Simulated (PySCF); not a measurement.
# 1,3-Cyclohexadiene (C6H8): electronic excitations at several levels of theory

Aim: compute the electronic excitations of 1,3-Cyclohexadiene (C6H8) (`C1=CCCC=C1`) at several levels, and see how far they spread and what each costs.

The runs use PySCF 2.14.0, with density-fitted response routines of our own; the level of theory stands in each step. All values are computed, except where a source is named. Atoms are numbered from 0 throughout.

**The experiment to reproduce.**

From NIST CCCBDB Release 22 (SRD 101), experimental dipoles, for the gas: dipole moment 0.437 D.

How close the calculation comes is told below.

## (1) The molecule as given

14 atoms, charge 0, multiplicity 1; geometry from: MMFF94s. The atoms were then displaced at random by about 0.03 Å, so the start is not that level's minimum.

Bonds of the start (Å): C0–C1 1.44, C1–C2 1.54, C2–C3 1.55, C3–C4 1.42, C4–C5 1.35, C5–C0 1.35, C0–H6 1.09, C1–H7 1.12, C2–H8 1.12, C2–H9 1.03, C3–H10 1.17, C3–H11 1.14, C4–H12 1.04, C5–H13 1.06.

## (2) Optimising the geometry at PBE0-D3(BJ)/def2-SVP

Job settings and geometry (Å):

```
{"job": {"xc": "PBE0", "basis": "def2-SVP", "d3": "d3bj", "grid": 1, "shake": 0.03, "kind": "geom"}, "charge": 0, "multiplicity": 1}
C      1.446710     0.568840    -0.392610
C      0.207730     1.247420    -0.676120
C     -1.168530     0.631940    -0.384650
C     -0.949720    -0.615500     0.514650
C      0.297080    -1.285130     0.597060
C      1.409470    -0.652680     0.181340
H      2.361780     1.111010    -0.648160
H      0.273310     2.257350    -1.152740
H     -1.752510     1.400330     0.187980
H     -1.603830     0.382770    -1.279440
H     -1.408250    -0.375890     1.565830
H     -1.749860    -1.354290     0.161460
H      0.279630    -2.214920     1.063140
H      2.337550    -1.145080     0.305500
```

The run is started by

```console
$ OMP_NUM_THREADS=1 python probes_run.py task.json out
```

One launch serves the whole session: the jobs run in the order shown.

The program printed:

```text
step   0  E = -232.93550659  max force = 0.120778
step   1  E = -232.96985964  max force = 0.030223
step   2  E = -232.97458718  max force = 0.020574
step   3  E = -232.97502414  max force = 0.033674
step   4  E = -232.97744134  max force = 0.006663
step   5  E = -232.97770476  max force = 0.001321
step   6  E = -232.97798276  max force = 0.005524
step   7  E = -232.97854917  max force = 0.005838
step   8  E = -232.97892783  max force = 0.003285
step   9  E = -232.97916847  max force = 0.000991
step  10  E = -232.97925299  max force = 0.001163
step  11  E = -232.97927268  max force = 0.000706
step  12  E = -232.97927936  max force = 0.000205
optimisation converged
```

It took 94 s on 1 thread of Intel Xeon Platinum 8259CL at 2.50GHz, shared host; peak memory 0.5 GiB.

The steps of the relaxation:

```csv
step,energy from step 0 (eV),largest force component (eV/Å)
0,0.0000,6.2107
1,-0.9348,1.5541
2,-1.0634,1.0580
3,-1.0753,1.7316
4,-1.1411,0.3426
5,-1.1483,0.0679
6,-1.1558,0.2841
7,-1.1712,0.3002
8,-1.1816,0.1689
9,-1.1881,0.0510
10,-1.1904,0.0598
11,-1.1909,0.0363
12,-1.1911,0.0105
```

Distances of close pairs at the start and the end, largest changes first:

| bond | before (Å) | after (Å) | change (Å) |
| --- | --- | --- | --- |
| C0–C5 | 1.350 | 1.463 | +0.112 |
| C0–C1 | 1.441 | 1.344 | -0.097 |
| C3–C4 | 1.418 | 1.503 | +0.085 |
| C2–H9 | 1.026 | 1.109 | +0.083 |
| C3–H10 | 1.172 | 1.109 | -0.062 |
| C4–H12 | 1.040 | 1.094 | +0.054 |
| C3–H11 | 1.145 | 1.101 | -0.044 |
| C5–H13 | 1.058 | 1.093 | +0.036 |

The final coordinates are the input of the step that follows.

```
                         at the end point                value
  point group (found at 0.08 Å tolerance)                   C2
rotational constants (GHz, main isotopes)  5.089, 5.078, 2.699
                        dipole moment (D)                 0.47
```

## (3) TDDFT and polarisability: HF/def2-SVPD

Job settings and geometry (Å):

```
{"job": {"kind": "uv", "xc": "HF", "basis": "def2-SVPD", "ip": true}, "charge": 0, "multiplicity": 1}
C      1.372620     0.458267    -0.582004
C      0.302015     1.270547    -0.595785
C     -1.052820     0.741172    -0.219488
C     -0.958467    -0.383105     0.808859
C      0.135444    -1.357268     0.473714
C      1.239761    -0.938028    -0.167638
H      2.351329     0.822626    -0.905993
H      0.391514     2.303193    -0.945911
H     -1.701640     1.547581     0.155462
H     -1.541818     0.364011    -1.140795
H     -0.743025     0.044375     1.809497
H     -1.927838    -0.895822     0.904414
H      0.050225    -2.392524     0.817090
H      2.063264    -1.628858    -0.368184
```

Method: TDDFT HF/def2-SVPD, vertical, gas phase, core orbitals frozen in the response.

The program printed:

```text
final grid: 110224 points
cycle   1  E = -231.6008901130  dE =  1.421e+00  |g| = 4.143e-01  |ddm| = 6.491e+00
cycle   2  E = -231.6653033833  dE = -6.441e-02  |g| = 1.179e-01  |ddm| = 1.228e+00
cycle   3  E = -231.6704909928  dE = -5.188e-03  |g| = 4.580e-02  |ddm| = 6.637e-01
cycle   4  E = -231.6711346989  dE = -6.437e-04  |g| = 8.026e-03  |ddm| = 1.364e-01
cycle   5  E = -231.6711641588  dE = -2.946e-05  |g| = 2.642e-03  |ddm| = 3.955e-02
cycle   6  E = -231.6711687088  dE = -4.550e-06  |g| = 1.144e-03  |ddm| = 1.326e-02
cycle   7  E = -231.6711694046  dE = -6.958e-07  |g| = 2.366e-04  |ddm| = 4.600e-03
cycle   8  E = -231.6711694714  dE = -6.682e-08  |g| = 5.289e-05  |ddm| = 1.777e-03
cycle   9  E = -231.6711694735  dE = -2.110e-09  |g| = 2.208e-05  |ddm| = 3.401e-04
cycle  10  E = -231.6711694738  dE = -3.205e-10  |g| = 7.681e-06  |ddm| = 1.237e-04
converged SCF energy = -231.6711694738

Static polarisability (au): isotropic 67.196, principal 50.015 75.576 75.998

Singlet excitations
state   eV       nm        f      main configurations
  1   5.0819    244.0   0.15682   H->L+1 0.94
  2   6.4291    192.8   0.00367   H->L 0.85
  3   7.1370    173.7   0.04100   H->L+2 0.81
  4   7.4397    166.7   0.03882   H->L+3 0.77, H->L+7 0.12
  5   7.8749    157.4   0.04725   H->L+4 0.81, H->L+2 0.08
  6   7.8996    156.9   0.06116   H->L+5 0.63, H->L+7 0.25
  7   8.2686    149.9   0.00761   H-2->L+1 0.79
  8   8.3577    148.3   0.01132   H->L+7 0.41, H->L+5 0.16, H-3->L+1 0.14
  9   8.3727    148.1   0.48932   H-1->L+1 0.68
 10   8.4235    147.2   0.01789   H->L+6 0.85

Triplet excitations (Tamm-Dancoff, eV): 2.3893 4.2523 6.2282 6.9697
Vertical ionisation energy (delta-SCF) = 7.0047 eV
```

Wall time 12 s (1 thread of Intel Xeon Platinum 8259CL at 2.50GHz, shared host); peak memory 0.71 GiB.

Frontier orbitals and where they lie:

```
orbital      eV                      atoms
 HOMO−3  -13.02  C3 15 %, C2 15 %, C4 13 %
 HOMO−2  -12.45  C3 16 %, C2 16 %, C4 12 %
 HOMO−1  -11.50  C0 25 %, C5 25 %, C1 15 %
   HOMO   -8.19  C4 22 %, C1 22 %, C5 18 %
   LUMO    2.92  C4 11 %, C1 11 %, C5 10 %
 LUMO+1    2.94  C1 19 %, C4 18 %, C0 17 %
 LUMO+2    3.36  C1 15 %, C4 15 %, H7 12 %
```

With each of the 10 states as a Gaussian band of 0.4 eV half-width at 1/e, the curve within the window shown has maxima at 244 nm (ε 6,300), 148 nm (ε 22,000) L/(mol cm). Beyond the last state computed it falls off for lack of states. The curve at chosen wavelengths:

nm, ε (L/mol/cm) and a bar:
```
      142       9934 ##############
      147      21606 ##############################
      153      16700 #######################
      158       8625 ############
      163       4900 #######
      169       3427 #####
      174       2607 ####
      180       1386 ##
      185        641 #
      190        304 
      196        165 
      201        105 
      206         79 
      212        185 
      217        544 #
      222       1334 ##
      228       2915 ####
      233       4478 ######
      238       5761 ########
      244       6349 #########
      249       5926 ########
      255       4664 ######
      260       3407 #####
      265       2272 ###
      271       1258 ##
      276        712 #
```

Ground-state properties from the same run:

```csv
property,computed,measured
dipole moment (D),0.48,0.44
polarisability (Å³),9.96,–
HOMO–LUMO gap (eV),11.12,–
−ε(HOMO) (eV),8.19,–
```

Measured: gas; NIST CCCBDB Release 22 (SRD 101), experimental dipoles.

## (4) Excited states and response: LDA/def2-SVPD

The job, as its differences from that of step 3:

```diff
@@ -1,2 +1,2 @@
-{"job": {"kind": "uv", "xc": "HF", "basis": "def2-SVPD", "ip": true}, "charge": 0, "multiplicity": 1}
+{"job": {"kind": "uv", "xc": "LDA", "basis": "def2-SVPD", "ip": true}, "charge": 0, "multiplicity": 1}
 C      1.372620     0.458267    -0.582004
```

With the program's defaults for keys left out, this is: TDDFT LDA/def2-SVPD, vertical, gas phase, core orbitals frozen in the response.

The program printed:

```text
coarse grid: 11480 points
cycle   1  E = -230.9309109178  dE =  4.788e-01  |g| = 5.481e-01  |ddm| = 1.162e+01
cycle   2  E = -230.7834545316  dE =  1.475e-01  |g| = 9.209e-01  |ddm| = 4.215e+00
cycle   3  E = -231.0190454037  dE = -2.356e-01  |g| = 7.317e-02  |ddm| = 2.702e+00
cycle   4  E = -231.0199233072  dE = -8.779e-04  |g| = 4.290e-02  |ddm| = 3.802e-01
cycle   5  E = -231.0202743259  dE = -3.510e-04  |g| = 2.382e-02  |ddm| = 1.286e-01
cycle   6  E = -231.0204292214  dE = -1.549e-04  |g| = 2.018e-03  |ddm| = 5.857e-02
cycle   7  E = -231.0204302121  dE = -9.908e-07  |g| = 7.140e-04  |ddm| = 6.384e-03
final grid: 110224 points
cycle   8  E = -231.0892301069  dE = -4.738e-05  |g| = 3.263e-03  |ddm| = 2.709e-01
cycle   9  E = -231.0892235835  dE =  6.523e-06  |g| = 5.784e-03  |ddm| = 2.183e-02
cycle  10  E = -231.0892326045  dE = -9.021e-06  |g| = 1.365e-03  |ddm| = 1.574e-02
cycle  11  E = -231.0892331173  dE = -5.128e-07  |g| = 3.627e-04  |ddm| = 2.885e-03
cycle  12  E = -231.0892331539  dE = -3.662e-08  |g| = 7.005e-05  |ddm| = 1.246e-03
cycle  13  E = -231.0892331544  dE = -4.932e-10  |g| = 5.321e-05  |ddm| = 2.562e-04
cycle  14  E = -231.0892331551  dE = -7.294e-10  |g| = 1.069e-05  |ddm| = 1.165e-04
converged SCF energy = -231.0892331551

Static polarisability (au): isotropic 71.797, principal 53.110 80.446 81.835

Singlet excitations
state   eV       nm        f      main configurations
  1   4.3888    282.5   0.09807   H->L 0.96
  2   5.4397    227.9   0.00579   H->L+1 0.97
  3   5.8573    211.7   0.00074   H-1->L 0.99
  4   5.8910    210.5   0.00003   H->L+2 0.61, H-2->L 0.39
  5   6.2291    199.0   0.00879   H->L+3 0.99
  6   6.2327    198.9   0.00534   H-3->L 0.86
  7   6.3171    196.3   0.00703   H->L+4 0.70, H-3->L 0.11, H-2->L 0.10
  8   6.5727    188.6   0.05383   H->L+5 1.00
  9   6.9301    178.9   0.01543   H->L+6 0.86
 10   7.0562    175.7   0.00435   H->L+7 0.97

Triplet excitations (Tamm-Dancoff, eV): 2.9422 5.1441 5.3897 5.5947
Vertical ionisation energy (delta-SCF) = 8.2572 eV
Vertical electron affinity (delta-SCF) = -0.8233 eV
```

Wall time 66 s (1 thread of Intel Xeon Platinum 8259CL at 2.50GHz, shared host); peak memory 0.52 GiB.

In short: HOMO -5.33 eV, LUMO -1.93 eV; lowest singlet 4.39 eV.

## (5) Ultraviolet spectrum: PBE/def2-SVPD

The job, as its differences from that of step 4:

```diff
@@ -1,2 +1,2 @@
-{"job": {"kind": "uv", "xc": "LDA", "basis": "def2-SVPD", "ip": true}, "charge": 0, "multiplicity": 1}
+{"job": {"kind": "uv", "xc": "PBE", "basis": "def2-SVPD", "ip": true}, "charge": 0, "multiplicity": 1}
 C      1.372620     0.458267    -0.582004
```

Method: TDDFT PBE/def2-SVPD, vertical, gas phase, core orbitals frozen in the response.

The program printed:

```text
coarse grid: 11480 points
cycle   1  E = -232.8149717073  dE =  4.890e-01  |g| = 5.122e-01  |ddm| = 1.137e+01
cycle   2  E = -232.6953967921  dE =  1.196e-01  |g| = 8.384e-01  |ddm| = 4.040e+00
cycle   3  E = -232.8933067628  dE = -1.979e-01  |g| = 7.218e-02  |ddm| = 2.327e+00
cycle   4  E = -232.8942069408  dE = -9.002e-04  |g| = 4.025e-02  |ddm| = 3.474e-01
cycle   5  E = -232.8945364097  dE = -3.295e-04  |g| = 2.054e-02  |ddm| = 1.187e-01
cycle   6  E = -232.8946516331  dE = -1.152e-04  |g| = 1.970e-03  |ddm| = 4.853e-02
cycle   7  E = -232.8946525897  dE = -9.566e-07  |g| = 6.598e-04  |ddm| = 6.983e-03
final grid: 110224 points
cycle   8  E = -232.9449823065  dE = -2.972e-05  |g| = 1.163e-02  |ddm| = 2.611e-01
cycle   9  E = -232.9449229665  dE =  5.934e-05  |g| = 1.869e-02  |ddm| = 8.641e-02
cycle  10  E = -232.9450196913  dE = -9.672e-05  |g| = 1.747e-03  |ddm| = 5.487e-02
cycle  11  E = -232.9450202074  dE = -5.161e-07  |g| = 1.090e-03  |ddm| = 5.232e-03
cycle  12  E = -232.9450205569  dE = -3.495e-07  |g| = 7.687e-05  |ddm| = 2.252e-03
cycle  13  E = -232.9450205579  dE = -1.018e-09  |g| = 4.696e-05  |ddm| = 2.536e-04
cycle  14  E = -232.9450205584  dE = -4.382e-10  |g| = 2.114e-05  |ddm| = 1.148e-04
converged SCF energy = -232.9450205584

Static polarisability (au): isotropic 71.002, principal 52.247 79.653 81.106

Singlet excitations
state   eV       nm        f      main configurations
  1   4.4368    279.4   0.10156   H->L 0.96
  2   5.3621    231.2   0.00504   H->L+1 0.98
  3   5.8859    210.6   0.00069   H->L+2 0.69, H-1->L 0.30
  4   5.9953    206.8   0.00180   H-2->L 0.98
  5   6.0944    203.4   0.00696   H->L+3 0.98
  6   6.2088    199.7   0.00807   H->L+4 0.67, H-1->L 0.22, H->L+2 0.09
  7   6.3594    195.0   0.00099   H-3->L 0.97
  8   6.4717    191.6   0.04949   H->L+5 1.00
  9   6.8087    182.1   0.00963   H->L+6 0.88
 10   6.9626    178.1   0.00648   H->L+7 0.98

Triplet excitations (Tamm-Dancoff, eV): 2.7909 4.9451 5.2863 5.6885
Vertical ionisation energy (delta-SCF) = 8.0515 eV
Vertical electron affinity (delta-SCF) = -0.9894 eV
```

Run time: 1.7 min. Hardware: 1 thread of Intel Xeon Platinum 8259CL at 2.50GHz, shared host; peak memory 0.59 GiB.

In short: HOMO -5.17 eV, LUMO -1.71 eV; lowest singlet 4.44 eV.

(Continued in part 2 of 2.)
